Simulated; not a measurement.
System: SiH$_{4}$, charge 0, singlet. SiH4 (silane, SMILES [SiH4]).
B3LYP-D3(BJ)/def2-TZVP minimum from the program:
```xyz
5

Si     0.0000     0.0000     0.0000
H      0.8756     0.8547     0.8331
H     -0.8222    -0.8655     0.8753
H     -0.8862     0.8545    -0.8220
H      0.8328    -0.8437    -0.8864
```

Total energies in hartree. Radicals and triplets start from unrestricted determinants; spin-orbit coupling is neglected. Cores are frozen in correlated methods. No relativity. For partners of very few electrons the exact lower level stands in for a higher one.

```csv
species,HF/cc-pV(T+d)Z,CCSD(T)/cc-pV(T+d)Z,HF/cc-pV(Q+d)Z,CCSD(T)/cc-pV(Q+d)Z,CCSDT(Q)/cc-pV(T+d)Z
"1: SiH4 (silane, SMILES [SiH4])",-291.26356,-291.44012,-291.26757,-291.45224,-291.44094
2: Si (triplet),-288.85649,-288.93344,-288.85845,-288.93781,-288.93426
3: H (doublet),-0.49981,-0.49981,-0.49995,-0.49995,-0.49981
```

Q: Work out the enthalpy of formation at 298 K (by atomisation, with harmonic B3LYP-D3(BJ) thermal terms and the atoms' measured values of the G2/97 table; no spin-orbit terms) in kcal/mol: take Hartree-Fock from cc-pV(Q+d)Z, extrapolate the CCSD(T) correlation energy as X^-3 (X = 3, 4), and add CCSDT(Q) - CCSD(T) in cc-pV(T+d)Z. The further terms named in the bracket sum to +0.52656 hartree. 1 hartree = 627.51 kcal/mol.

A: 
Species 1: correlation (64·(-0.18467) - 27·(-0.17656))/37 = -0.19059; step -0.00082; E1 = -291.26757 + (-0.19059) + (-0.00082) = -291.45898
Species 2: correlation (64·(-0.07936) - 27·(-0.07695))/37 = -0.08112; step -0.00082; E2 = -288.85845 + (-0.08112) + (-0.00082) = -288.94039
Species 3: correlation (64·(0.00000) - 27·(0.00000))/37 = 0.00000; step +0.00000; E3 = -0.49995 + (0.00000) + (+0.00000) = -0.49995
+1·E1 -1·E2 -4·E3 +0.52656 = 0.00777 hartree = 4.9 kcal/mol. Measured: 8.2 kcal/mol, 34.3 kJ/mol (G2/97 table in ASE (Curtiss et al.)); atomic spin-orbit terms, which the calculations lack, would raise the computed values. The composite differs from it by -3.3 kcal/mol; core, relativistic and spin-orbit terms are not in it. Silane has only one conformer and a closed-shell ground state, so neither explains the gap. The measured enthalpy of formation of the silicon atom, which enters through the bracket's terms, is itself uncertain and may account for part of it.
